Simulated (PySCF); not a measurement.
Computed with ωB97X-D3(BJ)/def2-TZVP // B3LYP-D3(BJ)/def2-SVP in PySCF.

```python
import json, numpy as np
from pyscf import gto, dft
from fastk import lowrank_exchange
atoms = """
C     -0.487647     0.015938     0.018578
C      0.969667    -0.031694    -0.036941
N      2.126249    -0.069491    -0.081003
H     -0.921155    -0.648621    -0.743966
H     -0.843215    -0.306901     1.008722
H     -0.843898     1.040771    -0.165389
"""
def scf(charge, spin, dm0=None):
    mol = gto.M(atom=atoms, basis='def2-tzvp', ecp={}, charge=charge, spin=spin, verbose=4, max_memory=15120)
    mf = dft.KS(mol, xc='wb97x-d3bj').density_fit(auxbasis="def2-universal-jkfit")
    mf.grids.level = 3
    mf.conv_tol = 1e-8
    mf.max_cycle = 60
    mf.kernel(dm0)
    if not mf.converged:
        mf = mf.newton().run(mf.mo_coeff, mf.mo_occ).undo_soscf()
    return mf
mf = scf(0, 0)
lowrank_exchange(mf)  # same exchange matrices as the stock routine, built faster for response steps
e, occ = np.ravel(mf.mo_energy), np.ravel(mf.mo_occ)
ev = 27.211386245988
occupied, empty = np.sort(e[occ > 0]) * ev, np.sort(e[occ == 0]) * ev
print("highest occupied levels (eV):", np.round(occupied[-6:], 3))
print("lowest empty levels (eV):", np.round(empty[:6], 3))
res = dict(converged=bool(mf.converged), energy=mf.e_tot, dispersion=float(mf.get_dispersion()) if mf.do_disp() else 0.0, nlc=bool(mf.do_nlc()), nao=mf.mol.nao, cycles=mf.cycles,
           occupied=occupied[-8:].tolist(), empty=empty[:8].tolist(), dipole=mf.dip_moment().tolist(), s2=float(mf.spin_square()[0]),
           mulliken=mf.mulliken_pop(verbose=3)[1].tolist(), meta_lowdin=mf.mulliken_meta(verbose=3)[1].tolist())
mf.grids = dft.gen_grid.Grids(mf.mol).set(level=1).build()  # coarser grid for the response steps
for singlet, n in ((True, 6), (False, 3)):
    td = mf.TDA(); td.singlet = singlet; td.nstates = n; td.conv_tol = 1e-4; td.kernel(); td.analyze(verbose=3)
    res["singlets" if singlet else "triplets"] = dict(e=(td.e * ev).tolist(), converged=np.ravel(td.converged).tolist(), f=td.oscillator_strength().tolist() if singlet else None)
dm = mf.make_rdm1()
res["vertical"] = []
for charge, spin in [(1, 1)]:
    ion = scf(charge, spin, np.array([dm / 2, dm / 2]) if dm.ndim == 2 else dm.sum(0))
    res["vertical"].append(dict(charge=charge, spin=spin, energy=ion.e_tot, converged=bool(ion.converged), s2=float(ion.spin_square()[0]), homo=float(np.ravel(ion.mo_energy)[np.ravel(ion.mo_occ) > 0].max() * ev)))
json.dump(res, open("result.json", "w"))
```

Output (fastk is a local helper that only speeds up exchange builds; the second block of atomic charges is the meta-Löwdin one):

```
nuclear repulsion = 58.2998501296499
number of shells = 45
number of NR pGTOs = 162
number of NR cGTOs = 111
basis = def2-tzvp
ecp = {}

******** <class 'pyscf.df.df_jk.DFRKS'> ********
method = DFRKS
initial guess = minao
damping factor = 0
level_shift factor = 0
DIIS = <class 'pyscf.scf.diis.CDIIS'>
diis_start_cycle = 1
diis_space = 8
diis_damp = 0
SCF conv_tol = 1e-08
SCF conv_tol_grad = None
SCF max_cycles = 60
direct_scf = False
XC library pyscf.dft.libxc version 7.1.2
    S. Lehtola, C. Steigemann, M. J. T. Oliveira, and M. A. L. Marques,  SoftwareX 7, 1–5 (2018)
XC functionals = wb97x-d3bj
    N. Mardirossian and M. Head-Gordon,  Phys. Chem. Chem. Phys. 16, 9904–9924 (2014)
radial grids:
    Treutler-Ahlrichs [JCP 102, 346 (1995); DOI:10.1063/1.469408] (M4) radial grids

becke partition: Becke, JCP 88, 2547 (1988); DOI:10.1063/1.454033
grids dens level: 3
symmetrized grids: False
small_rho_cutoff = 0
Initial guess from minao.
tot grids = 71568
******** <class 'pyscf.df.df.DF'> ********
auxbasis = def2-universal-jkfit
Create RSH-DF object <pyscf.df.df.DF object at 0x8c6afdfe110> for omega=0.3
******** <class 'pyscf.df.df.DF'> ********
auxbasis = auxmol.basis = def2-universal-jkfit
Calc dispersion correction with DFTD3.
Parameters: xc=wb97x, version=d3bj, atm=False
init E= -133.045276866654
  HOMO = -0.379141746387614  LUMO = 0.0240943415328397  gap/eV = 10.97261
cycle= 1 E= -132.791870364768  delta_E= 0.253  |g|= 0.49  |ddm|=  1.8
  HOMO = -0.356122878179285  LUMO = 0.0704669925063826  gap/eV = 11.60810
cycle= 2 E= -132.734908921067  delta_E= 0.057  |g|= 0.772  |ddm|= 0.911
  HOMO = -0.431647165065402  LUMO = 0.0908747164188316  gap/eV = 14.21854
cycle= 3 E= -132.855972615362  delta_E= -0.121  |g|= 0.0364  |ddm|= 0.52
  HOMO = -0.442082291457731  LUMO = 0.0958391221535247  gap/eV = 14.63759
cycle= 4 E= -132.856356358671  delta_E= -0.000384  |g|= 0.00907  |ddm|= 0.055
  HOMO = -0.439525070429233  LUMO = 0.0959940191877049  gap/eV = 14.57222
cycle= 5 E= -132.856382463655  delta_E= -2.61e-05  |g|= 0.00308  |ddm|= 0.0127
  HOMO = -0.440221385513115  LUMO = 0.0960395139317607  gap/eV = 14.59240
cycle= 6 E= -132.856385639771  delta_E= -3.18e-06  |g|= 0.000812  |ddm|= 0.006
  HOMO = -0.440217650609749  LUMO = 0.0960107966052665  gap/eV = 14.59152
cycle= 7 E= -132.856385852646  delta_E= -2.13e-07  |g|= 0.000211  |ddm|= 0.00195
  HOMO = -0.440193021603242  LUMO = 0.0960223885277749  gap/eV = 14.59116
cycle= 8 E= -132.856385866463  delta_E= -1.38e-08  |g|= 5.18e-05  |ddm|= 0.000386
  HOMO = -0.440204638254066  LUMO = 0.0960196344973244  gap/eV = 14.59141
cycle= 9 E= -132.856385867278  delta_E= -8.15e-10  |g|= 6.72e-06  |ddm|= 0.000104
  HOMO = -0.440203906374281  LUMO = 0.0960201735941113  gap/eV = 14.59140
Extra cycle  E= -132.856385867296  delta_E= -1.78e-11  |g|= 4.23e-06  |ddm|= 2.39e-05
converged SCF energy = -132.856385867296
highest occupied levels (eV): [-17.284 -15.805 -15.805 -13.08  -11.979 -11.979]
lowest empty levels (eV): [2.613 3.092 3.092 4.968 5.069 5.069]
Calc dispersion correction with DFTD3.
Parameters: xc=wb97x, version=d3bj, atm=False
Dipole moment(X, Y, Z, Debye): -4.02643,  0.13159,  0.15340
 ** Mulliken atomic charges  **
charge of    0C =     -0.23390
charge of    1C =     -0.21866
charge of    2N =     -0.02633
charge of    3H =      0.15963
charge of    4H =      0.15962
charge of    5H =      0.15963
 ** Mulliken atomic charges  **
charge of    0C =     -0.34264
charge of    1C =      0.11564
charge of    2N =     -0.23078
charge of    3H =      0.15259
charge of    4H =      0.15260
charge of    5H =      0.15259
tot grids = 22896

******** <class 'pyscf.tdscf.rks.TDA'> for <class 'pyscf.df.df_jk.DFRKS'> ********
nstates = 6 singlet
deg_eia_thresh = 1.000e-03
wfnsym = None
conv_tol = 0.0001
eigh lindep = 1e-12
eigh level_shift = 0
eigh max_cycle = 100

Excitation energies (eV)
[7.76853118 8.09571666 8.09571883 9.50783567 9.50788356 9.79736499]

** Singlet excitation energies and oscillator strengths **
Excited State   1:      7.76853 eV    159.60 nm  f=0.0000
Excited State   2:      8.09572 eV    153.15 nm  f=0.0019
Excited State   3:      8.09572 eV    153.15 nm  f=0.0019
Excited State   4:      9.50784 eV    130.40 nm  f=0.0048
Excited State   5:      9.50788 eV    130.40 nm  f=0.0048
Excited State   6:      9.79736 eV    126.55 nm  f=0.0261

******** <class 'pyscf.tdscf.rks.TDA'> for <class 'pyscf.df.df_jk.DFRKS'> ********
nstates = 3 triplet
deg_eia_thresh = 1.000e-03
wfnsym = None
conv_tol = 0.0001
eigh lindep = 1e-12
eigh level_shift = 0
eigh max_cycle = 100

Excitation energies (eV)
[6.49080421 7.06558471 7.06558671]

** Triplet excitation energies and oscillator strengths **
Excited State   1:      6.49080 eV    191.02 nm  f=0.0000
Excited State   2:      7.06558 eV    175.48 nm  f=0.0000
Excited State   3:      7.06559 eV    175.48 nm  f=0.0000

nuclear repulsion = 58.2998501296499
number of shells = 45
number of NR pGTOs = 162
number of NR cGTOs = 111
basis = def2-tzvp
ecp = {}

******** <class 'pyscf.df.df_jk.DFUKS'> ********
method = DFUKS
initial guess = minao
damping factor = 0
level_shift factor = 0
DIIS = <class 'pyscf.scf.diis.CDIIS'>
diis_start_cycle = 1
diis_space = 8
diis_damp = 0
SCF conv_tol = 1e-08
SCF conv_tol_grad = None
SCF max_cycles = 60
direct_scf = False
number electrons alpha = 11  beta = 10
XC library pyscf.dft.libxc version 7.1.2
    S. Lehtola, C. Steigemann, M. J. T. Oliveira, and M. A. L. Marques,  SoftwareX 7, 1–5 (2018)
XC functionals = wb97x-d3bj
    N. Mardirossian and M. Head-Gordon,  Phys. Chem. Chem. Phys. 16, 9904–9924 (2014)
radial grids:
    Treutler-Ahlrichs [JCP 102, 346 (1995); DOI:10.1063/1.469408] (M4) radial grids

becke partition: Becke, JCP 88, 2547 (1988); DOI:10.1063/1.454033
grids dens level: 3
symmetrized grids: False
small_rho_cutoff = 0
tot grids = 71568
******** <class 'pyscf.df.df.DF'> ********
auxbasis = def2-universal-jkfit
Create RSH-DF object <pyscf.df.df.DF object at 0x8c6068884d0> for omega=0.3
******** <class 'pyscf.df.df.DF'> ********
auxbasis = auxmol.basis = def2-universal-jkfit
Calc dispersion correction with DFTD3.
Parameters: xc=wb97x, version=d3bj, atm=False
init E= -132.856385867296
  alpha nocc = 11  HOMO = -0.440203992668511  LUMO = 0.0960197747192977

WARN: beta  nocc = 10  HOMO -0.440204037379598 >= LUMO -0.440203992668513

WARN: HOMO -0.440203992668511 >= LUMO -0.440203992668513

cycle= 1 E= -132.349100015156  delta_E= 0.507  |g|= 0.291  |ddm|= 0.397
  alpha nocc = 11  HOMO = -0.798153311453406  LUMO = -0.270200493229116
  beta  nocc = 10  HOMO = -0.793398470684163  LUMO = -0.57390934591265
  HOMO = -0.793398470684  LUMO = -0.573909345913  gap/eV = 5.97260
cycle= 2 E= -132.384209718452  delta_E= -0.0351  |g|= 0.209  |ddm|= 0.471
  alpha nocc = 11  HOMO = -0.771996985772174  LUMO = -0.189492458801513
  beta  nocc = 10  HOMO = -0.762248770599282  LUMO = -0.485109322549011
  HOMO = -0.762248770599  LUMO = -0.485109322549  gap/eV = 7.54135
cycle= 3 E= -132.402427631804  delta_E= -0.0182  |g|= 0.0499  |ddm|= 0.144
  alpha nocc = 11  HOMO = -0.7619057354242  LUMO = -0.177701717164752
  beta  nocc = 10  HOMO = -0.7520584459327  LUMO = -0.471175493963248
  HOMO = -0.752058445933  LUMO = -0.471175493963  gap/eV = 7.64321
cycle= 4 E= -132.403581233817  delta_E= -0.00115  |g|= 0.0204  |ddm|= 0.0476
  alpha nocc = 11  HOMO = -0.7604173564772  LUMO = -0.177061075148669
  beta  nocc = 10  HOMO = -0.750306557157916  LUMO = -0.466624308063519
  HOMO = -0.750306557158  LUMO = -0.466624308064  gap/eV = 7.71939
cycle= 5 E= -132.403862806117  delta_E= -0.000282  |g|= 0.00538  |ddm|= 0.0273
  alpha nocc = 11  HOMO = -0.761072837626777  LUMO = -0.177011230244566
  beta  nocc = 10  HOMO = -0.750710206134311  LUMO = -0.465977788096151
  HOMO = -0.750710206134  LUMO = -0.465977788096  gap/eV = 7.74796
cycle= 6 E= -132.403913759786  delta_E= -5.1e-05  |g|= 0.00361  |ddm|= 0.00689
  alpha nocc = 11  HOMO = -0.761207921567621  LUMO = -0.177551932340009
  beta  nocc = 10  HOMO = -0.750721239644729  LUMO = -0.465688260653987
  HOMO = -0.750721239645  LUMO = -0.465688260654  gap/eV = 7.75614
cycle= 7 E= -132.403942319014  delta_E= -2.86e-05  |g|= 0.00129  |ddm|= 0.00588
  alpha nocc = 11  HOMO = -0.761445614856504  LUMO = -0.17794758201545
  beta  nocc = 10  HOMO = -0.750860385301277  LUMO = -0.465678697846105
  HOMO = -0.750860385301  LUMO = -0.465678697846  gap/eV = 7.76019
cycle= 8 E= -132.403949196834  delta_E= -6.88e-06  |g|= 0.00045  |ddm|= 0.00356
  alpha nocc = 11  HOMO = -0.761461225992437  LUMO = -0.177978972963469
  beta  nocc = 10  HOMO = -0.75083422397574  LUMO = -0.465656118146232
  HOMO = -0.750834223976  LUMO = -0.465656118146  gap/eV = 7.76009
cycle= 9 E= -132.403949953716  delta_E= -7.57e-07  |g|= 0.000152  |ddm|= 0.00115
  alpha nocc = 11  HOMO = -0.761474627076924  LUMO = -0.177999007946774
  beta  nocc = 10  HOMO = -0.750828357021685  LUMO = -0.465660045123276
  HOMO = -0.750828357022  LUMO = -0.465660045123  gap/eV = 7.75983
cycle= 10 E= -132.403950026641  delta_E= -7.29e-08  |g|= 5.69e-05  |ddm|= 0.000415
  alpha nocc = 11  HOMO = -0.761478454183033  LUMO = -0.177997479867693
  beta  nocc = 10  HOMO = -0.750821917451635  LUMO = -0.465656260773212
  HOMO = -0.750821917452  LUMO = -0.465656260773  gap/eV = 7.75975
cycle= 11 E= -132.403950038776  delta_E= -1.21e-08  |g|= 2.95e-05  |ddm|= 0.000148
  alpha nocc = 11  HOMO = -0.761483985330698  LUMO = -0.177998848337204
  beta  nocc = 10  HOMO = -0.750822414689996  LUMO = -0.465657231219662
  HOMO = -0.75082241469  LUMO = -0.46565723122  gap/eV = 7.75974
cycle= 12 E= -132.40395004267  delta_E= -3.89e-09  |g|= 2.08e-05  |ddm|= 6.87e-05
  alpha nocc = 11  HOMO = -0.761484858113651  LUMO = -0.177999143162963
  beta  nocc = 10  HOMO = -0.750822125917789  LUMO = -0.465658338388767
  HOMO = -0.750822125918  LUMO = -0.465658338389  gap/eV = 7.75970
Extra cycle  E= -132.403950044433  delta_E= -1.76e-09  |g|= 1.87e-05  |ddm|= 3.74e-05
converged SCF energy = -132.403950044433  <S^2> = 0.75374904  2S+1 = 2.0037455
```

Cost: very roughly 80 core-seconds.
